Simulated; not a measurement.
# C3H2F2: one molecule under many settings

Aim: run C3H2F2 under a spread of inputs, and see what each costs and gives.

Program: an electronic-structure code, Gaussian basis. Level of theory: the settings change from run to run. These are calculated values, not measurements.

## (1) The relaxed structure

The structure was relaxed beforehand with PBE0-D4 in a triple-zeta def2 set.

SMILES `FC1(F)C=C1`, 7 atoms, charge 0, spin multiplicity 1.

Atoms are counted from 1 here; the program's logs count them from 0.

Bond lengths: F1–C2 1.355 Å, C2–F3 1.355 Å, C2–C4 1.439 Å, C2–C5 1.439 Å, C4–C5 1.312 Å, C4–H6 1.078 Å, C5–H7 1.078 Å. Angles: F1–C2–F3 106.1°, F1–C2–C4 122.4°, F1–C2–C5 122.4°, F3–C2–C4 122.4°, F3–C2–C5 122.4°, C4–C2–C5 54.2°, C2–C4–C5 62.9°, C2–C4–H6 148.9°, C5–C4–H6 148.2°, C2–C5–C4 62.9°, C2–C5–H7 148.9°, C4–C5–H7 148.2°.

As a file:

```
F    -0.1179   -1.8142    0.2773
C     0.2897   -0.5223    0.3042
F     1.3888   -0.4922    1.0959
C    -0.6341    0.5789    0.2262
C     0.1259    0.3609   -0.8207
H    -1.4063    1.1716    0.6903
H     0.4153    0.6491   -1.8188
```

## (2) B3LYP/cc-pVTZ-DK

Set apart from the defaults: D4 dispersion.

in.yaml

```yaml
crystal:
  periodic: [false, false, false]
  atoms:
    - {symbol: F, position_ang: [-0.117878, -1.814169, 0.277335]}
    - {symbol: C, position_ang: [0.289654, -0.522265, 0.304158]}
    - {symbol: F, position_ang: [1.388781, -0.492233, 1.095894]}
    - {symbol: C, position_ang: [-0.634136, 0.578919, 0.226162]}
    - {symbol: C, position_ang: [0.125882, 0.360914, -0.820675]}
    - {symbol: H, position_ang: [-1.406320, 1.171635, 0.690282]}
    - {symbol: H, position_ang: [0.415318, 0.649099, -1.818755]}
basis:
  gaussian: {orbitals: cc-pVTZ-DK}
hamiltonian: {xc: {name: B3LYP}, dispersion: d4}
output: {forces: true}
```

Run with:

```console
> dft run in.yaml --threads 2 --pin off --events-out ev --progress --plain --max-ram 4352MiB
```

Log:

```text
Functional definition: B3LYP
  name "B3LYP"
  cite "Stephens, Devlin, Chabalowski & Frisch, J. Phys. Chem. 98, 11623 (1994) doi:10.1021/j100096a001"
  cite "Becke, Phys. Rev. A 38, 3098 (1988) doi:10.1103/PhysRevA.38.3098"
  cite "Lee, Yang & Parr, Phys. Rev. B 37, 785 (1988) doi:10.1103/PhysRevB.37.785"
  cite "Vosko, Wilk & Nusair, Can. J. Phys. 58, 1200 (1980) doi:10.1139/p80-159"
  parameter a0 = 0.2
  parameter ax = 0.72
  parameter ac = 0.81
  exchange = (1 - a0 - ax)*slater_x + ax*b88_x + a0*exact_x
  correlation = (1 - ac)*vwn_rpa_c + ac*lyp_c
907 factors; their error is unknown
mean field evaluation 1: about -8579.0113 eV, gradient 5.1e1 eV
mean field evaluation 2: about -8578.6793 eV, gradient 5.2e1 eV
mean field evaluation 4: about -8583.8630 eV, gradient 2.2e0 eV
mean field evaluation 8: about -8583.8757 eV, gradient 1.3e-1 eV
mean field evaluation 16: about -8583.8621 eV, gradient 4.0e-4 eV
mean field -8583.86213253 eV, -315.4511150196 hartree, gradient 1.0e-5 eV, S^2 0.000000; 0 other end points of the search recorded, 0 dependent functions left out
the calculation of the forces begins
reference -8583.86231921 eV, -315.4511218802 hartree; 19, 19 occupied and 159, 159 virtual orbitals, 907 factors
Total energy: -8584.03614721 eV, -315.4575099412 hartree
Relativity: scalar
Atom 0 at    -0.117878    -1.814169     0.277335 Å, force    -0.134052    -0.392857    -0.015551 eV/Å
Atom 1 at     0.289654    -0.522265     0.304158 Å, force    -0.083134     0.151733    -0.091798 eV/Å
Atom 2 at     1.388781    -0.492233     1.095894 Å, force     0.337742     0.021121     0.240779 eV/Å
Atom 3 at    -0.634136     0.578919     0.226162 Å, force    -0.154527     0.166779     0.015045 eV/Å
Atom 4 at     0.125882     0.360914    -0.820675 Å, force    -0.004546     0.123644    -0.191196 eV/Å
Atom 5 at    -1.406320     1.171635     0.690282 Å, force     0.065050    -0.048367    -0.041634 eV/Å
Atom 6 at     0.415318     0.649099    -1.818755 Å, force    -0.026533    -0.022054     0.084355 eV/Å
Dipole moment:    -0.250527     0.457119    -0.277091 e Å
```

It took 2.8 s on 2 threads of Arm Neoverse V2, shared host; peak memory 0.34 GiB.

Largest force 0.415 eV/Å, dipole 2.84 D.

## (3) PBEsol/def2-SVP

Options: charge +1, multiplicity 2, D3(BJ) dispersion.

in.yaml, as its differences from that of step 2:

```diff
@@ -11,4 +11,6 @@
 basis:
-  gaussian: {orbitals: cc-pVTZ-DK}
-hamiltonian: {xc: {name: B3LYP}, dispersion: d4}
+  gaussian: {orbitals: def2-SVP}
+total_charge: 1
+magnetization: {spin_polarized: true, initial_magnetization: 1}
+hamiltonian: {xc: {name: PBEsol}, dispersion: d3bj}
 output: {forces: true}
```

Launched as before.

Log:

```text
Functional definition: PBEsol
  name "PBEsol"
  cite "Perdew et al., Phys. Rev. Lett. 100, 136406 (2008) doi:10.1103/PhysRevLett.100.136406"
  cite "Perdew, Burke & Ernzerhof, Phys. Rev. Lett. 77, 3865 (1996) doi:10.1103/PhysRevLett.77.3865"
  parent pbesol
  exchange = pbesol_x
  correlation = pbesol_c
886 factors; their error is unknown
mean field evaluation 1: about -8513.0967 eV, gradient 4.0e1 eV
mean field evaluation 2: about -8511.3994 eV, gradient 4.8e1 eV
mean field evaluation 4: about -8519.4997 eV, gradient 1.6e0 eV
mean field evaluation 8: about -8519.4520 eV, gradient 2.0e-1 eV
mean field evaluation 16: about -8519.4522 eV, gradient 2.5e-5 eV
mean field -8519.45219153 eV, -313.0840933466 hartree, gradient 2.5e-5 eV, S^2 0.750676; 3 other end points of the search recorded, 0 dependent functions left out
the calculation of the forces begins
reference -8519.45221143 eV, -313.0840940779 hartree; 19, 18 occupied and 61, 62 virtual orbitals, 886 factors
Total energy: -8519.48754833 eV, -313.0853926849 hartree
Atom 0 at    -0.117878    -1.814169     0.277335 Å, force     0.132849     1.571115    -0.230767 eV/Å
Atom 1 at     0.289654    -0.522265     0.304158 Å, force     2.995008    -5.464631     3.312633 eV/Å
Atom 2 at     1.388781    -0.492233     1.095894 Å, force    -1.209528     0.393309    -0.960105 eV/Å
Atom 3 at    -0.634136     0.578919     0.226162 Å, force     0.326735     1.361162    -2.799612 eV/Å
Atom 4 at     0.125882     0.360914    -0.820675 Å, force    -2.218856     2.091291     0.706752 eV/Å
Atom 5 at    -1.406320     1.171635     0.690282 Å, force    -0.820774     0.255530     1.098017 eV/Å
Atom 6 at     0.415318     0.649099    -1.818755 Å, force     0.794566    -0.207777    -1.126917 eV/Å
Dipole moment:    -0.374321     0.682998    -0.414010 e Å
```

Wall time 1.8 s (2 threads of Arm Neoverse V2, shared host).

Largest force 7.057 eV/Å, ⟨S²⟩ 0.751.

## (4) rPW86-PBE/ANO-RCC-VTZP

This run has coordinates scaled by 0.96.

in.yaml

```yaml
crystal:
  periodic: [false, false, false]
  atoms:
    - {symbol: F, position_ang: [-0.113163, -1.741602, 0.266241]}
    - {symbol: C, position_ang: [0.278068, -0.501374, 0.291992]}
    - {symbol: F, position_ang: [1.333229, -0.472544, 1.052058]}
    - {symbol: C, position_ang: [-0.608770, 0.555762, 0.217115]}
    - {symbol: C, position_ang: [0.120847, 0.346477, -0.787848]}
    - {symbol: H, position_ang: [-1.350067, 1.124770, 0.662670]}
    - {symbol: H, position_ang: [0.398705, 0.623135, -1.746005]}
basis:
  gaussian: {orbitals: ANO-RCC-VTZP}
hamiltonian: {xc: {name: rPW86-PBE}}
output: {forces: true}
```

Launched as before.

Log:

```text
Functional definition: rPW86-PBE
  name "rPW86-PBE"
  cite "Murray, Lee & Langreth, J. Chem. Theory Comput. 5, 2754 (2009) doi:10.1021/ct900365q"
  cite "Perdew, Burke & Ernzerhof, Phys. Rev. Lett. 77, 3865 (1996) doi:10.1103/PhysRevLett.77.3865"
  parent pbe
  exchange = rpw86_x
  correlation = pbe_c
1169 factors; their error is unknown
mean field evaluation 1: about -8591.4925 eV, gradient 6.5e1 eV
mean field evaluation 2: about -8585.2539 eV, gradient 8.1e1 eV
mean field evaluation 4: about -8599.8603 eV, gradient 4.9e0 eV
mean field evaluation 8: about -8599.8957 eV, gradient 5.7e-2 eV
mean field evaluation 16: about -8599.8613 eV, gradient 1.4e-4 eV
mean field -8599.86134498 eV, -316.0390752326 hartree, gradient 5.5e-6 eV, S^2 0.000000; 0 other end points of the search recorded, 0 dependent functions left out
the calculation of the forces begins
reference -8599.86147222 eV, -316.0390799088 hartree; 19, 19 occupied and 159, 159 virtual orbitals, 1169 factors
Total energy: -8599.86147222 eV, -316.0390799088 hartree
Relativity: scalar
Atom 0 at    -0.113163    -1.741602     0.266241 Å, force    -1.408885    -4.050416    -0.179386 eV/Å
Atom 1 at     0.278068    -0.501374     0.291992 Å, force     0.036715    -0.066983     0.040725 eV/Å
Atom 2 at     1.333229    -0.472544     1.052058 Å, force     3.491964     0.249590     2.483226 eV/Å
Atom 3 at    -0.608770     0.555762     0.217115 Å, force    -2.750632     1.788318     2.174748 eV/Å
Atom 4 at     0.120847     0.346477    -0.787848 Å, force     1.451011     0.583004    -3.612238 eV/Å
Atom 5 at    -1.350067     1.124770     0.662670 Å, force    -1.301488     1.003923     0.774302 eV/Å
Atom 6 at     0.398705     0.623135    -1.746005 Å, force     0.481315     0.492565    -1.681377 eV/Å
Dipole moment:    -0.227457     0.415027    -0.251576 e Å
```

Wall time 10 s (2 threads of Arm Neoverse V2, shared host); peak memory 0.28 GiB.

Largest force 4.292 eV/Å, dipole 2.57 D.

## (5) wB97X/def2-SVP

Options: unrestricted orbitals, density fitting with def2-universal-jkfit.

in.yaml

```yaml
crystal:
  periodic: [false, false, false]
  atoms:
    - {symbol: F, position_ang: [-0.117878, -1.814169, 0.277335]}
    - {symbol: C, position_ang: [0.289654, -0.522265, 0.304158]}
    - {symbol: F, position_ang: [1.388781, -0.492233, 1.095894]}
    - {symbol: C, position_ang: [-0.634136, 0.578919, 0.226162]}
    - {symbol: C, position_ang: [0.125882, 0.360914, -0.820675]}
    - {symbol: H, position_ang: [-1.406320, 1.171635, 0.690282]}
    - {symbol: H, position_ang: [0.415318, 0.649099, -1.818755]}
basis:
  gaussian: {orbitals: def2-SVP, fitting: {mean_field: def2-universal-jkfit}}
magnetization: {spin_polarized: true, initial_magnetization: 0}
hamiltonian: {xc: {name: wB97X}}
```

The command is unchanged.

Log:

```text
Functional definition: wB97X
  name "wB97X"
  cite "Chai & Head-Gordon, J. Chem. Phys. 128, 084106 (2008) doi:10.1063/1.2834918"
  cite "Becke, J. Chem. Phys. 107, 8554 (1997) doi:10.1063/1.475007"
  parameter omega = 0.3/bohr
  parameter cx = 0.157706
  parameter cx1 = 0.726479
  parameter cx2 = 1.04760
  parameter cx3 = -5.70635
  parameter cx4 = 13.2794
  parameter css1 = -4.33879
  parameter css2 = 18.2308
  parameter css3 = -31.7430
  parameter css4 = 17.2901
  parameter cos1 = 2.37031
  parameter cos2 = -11.3995
  parameter cos3 = 6.58405
  parameter cos4 = -3.78132
  # The coefficients of nought are those of the uniform gas.
  exchange = spin_sum(e_x_unif_sr(omega)*poly(b97_u_x, 1 - cx, cx1, cx2, cx3, cx4)) + cx*exact_x_sr(omega)
      + exact_x_lr(omega)
  correlation = spin_sum(e_c_pw_same_spin*poly(b97_u_same, 1, css1, css2, css3, css4))
      + integral(e_c_pw_opposite_spin*poly(b97_u_opposite, 1, cos1, cos2, cos3, cos4))
415 factors; integrals over basis functions are off by at most 2.0e-1 eV
415 factors; integrals over basis functions are off by at most 3.5e-7 eV
mean field evaluation 1: about -8563.8078 eV, gradient 2.5e1 eV
mean field evaluation 2: about -8564.9342 eV, gradient 2.0e1 eV
mean field evaluation 4: about -8566.1176 eV, gradient 8.1e-1 eV
mean field evaluation 8: about -8566.1253 eV, gradient 1.2e-2 eV
mean field -8566.12532063 eV, -314.7992992047 hartree, gradient 5.5e-5 eV, S^2 0.000000; 0 other end points of the search recorded, 0 dependent functions left out
reference -8566.12530288 eV, -314.7992985524 hartree; 19, 19 occupied and 61, 61 virtual orbitals, 415 factors
Total energy: -8566.12530288 eV, -314.7992985524 hartree
```

It took 3.5 s on 2 threads of Arm Neoverse V2, shared host; peak memory 0.25 GiB.

⟨S²⟩ 0.000.

## (6) PBE0-DH/x2c-TZVPPall

This run has atoms shaken by 0.08 Å.

in.yaml

```yaml
crystal:
  periodic: [false, false, false]
  atoms:
    - {symbol: F, position_ang: [0.080359, -1.764760, 0.287376]}
    - {symbol: C, position_ang: [0.277840, -0.545607, 0.310265]}
    - {symbol: F, position_ang: [1.482143, -0.431989, 1.025321]}
    - {symbol: C, position_ang: [-0.682447, 0.635512, 0.147645]}
    - {symbol: C, position_ang: [0.156423, 0.366548, -0.823486]}
    - {symbol: H, position_ang: [-1.359174, 1.152984, 0.683452]}
    - {symbol: H, position_ang: [0.322201, 0.695981, -1.868037]}
basis:
  gaussian: {orbitals: x2c-TZVPPall}
hamiltonian: {xc: {name: PBE0-DH}}
output: {forces: true}
```

Same command.

Log:

```text
Functional definition: PBE0-DH
  name "PBE0-DH"
  cite "Brémond & Adamo, J. Chem. Phys. 135, 024106 (2011) doi:10.1063/1.3604569"
  cite "Perdew, Burke & Ernzerhof, Phys. Rev. Lett. 77, 3865 (1996) doi:10.1103/PhysRevLett.77.3865"
  parameter a = 1/2
  parameter c = 1/8
  exchange = (1 - a)*pbe_x + a*exact_x
  correlation = (1 - c)*pbe_c + c*(mp2_os + mp2_ss)
1158 factors; integrals over basis functions are off by at most 9.2e-4 eV
mean field evaluation 1: about -8567.3961 eV, gradient 4.0e1 eV
mean field evaluation 2: about -8567.5396 eV, gradient 4.0e1 eV
mean field evaluation 4: about -8570.5238 eV, gradient 4.1e0 eV
mean field evaluation 8: about -8570.5572 eV, gradient 3.3e-1 eV
mean field evaluation 16: about -8570.5574 eV, gradient 5.1e-5 eV
mean field -8570.55739751 eV, -314.9621750261 hartree, gradient 4.2e-6 eV, S^2 0.000000; 0 other end points of the search recorded, 0 dependent functions left out
5 core orbitals not correlated: weight in the atoms' cores, before any rotation towards them, 1.000 or more for the frozen orbitals, at most 0.000 for the correlated occupied ones
reference -8570.55741093 eV, -314.9621755194 hartree; 14, 14 occupied and 164, 164 virtual orbitals, 1158 factors
second order -31.51767219 eV of doubles, -0.00000000 eV of singles
the calculation of the forces begins
Total energy: -8574.49711996 eV, -315.1069571555 hartree
Relativity: scalar
Atom 0 at     0.080359    -1.764760     0.287376 Å, force    -1.962434    -4.942322    -0.161809 eV/Å
Atom 1 at     0.277840    -0.545607     0.310265 Å, force     2.191929     6.643141    -0.839485 eV/Å
Atom 2 at     1.482143    -0.431989     1.025321 Å, force    -1.080845     0.541725    -0.046061 eV/Å
Atom 3 at    -0.682447     0.635512     0.147645 Å, force     3.745788    -3.909423    -0.023552 eV/Å
Atom 4 at     0.156423     0.366548    -0.823486 Å, force    -0.997254     0.331382    -1.083703 eV/Å
Atom 5 at    -1.359174     1.152984     0.683452 Å, force    -2.229644     1.779371     1.182951 eV/Å
Atom 6 at     0.322201     0.695981    -1.868037 Å, force     0.332462    -0.443874     0.971659 eV/Å
Dipole moment:    -0.387050     0.327546    -0.280393 e Å
```

Wall time 10 s (2 threads of Arm Neoverse V2, shared host); peak memory 0.58 GiB.

Largest force 7.046 eV/Å, dipole 2.78 D.

(Continued in part 2 of 2.)
